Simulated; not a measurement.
Problem. TiAl (L1₀ or tetragonal B2, space group No. 123) is relaxed with LDA (plane waves, PAW). What lattice parameters of the conventional cell result?

Solution. a = 2.765 Å, c = 4.003 Å.

Measured, for comparison: c (Å) 4.077 [temperature not stated; as given in Rajendra R. Zope, Y. Mishin, Physical review. B, Condensed matter (2003), arXiv:cond-mat/0306298] against 4.003. The calculation is for a static lattice.

Space group P4/mmm (L1₀ or tetragonal B2). Symmetry was held in the LDA relaxation; of distortions, only those at the zone centre were tested. The run is not spin-polarised. Axis ratios of metals converge slowly with the k-mesh, so a and c are less sure than the volume.

Potentials: the earlier of the program's two PAW sets. The files were generated under PBE; for other functionals the program regenerates the frozen cores, and for LDA and PBEsol the local potential too.
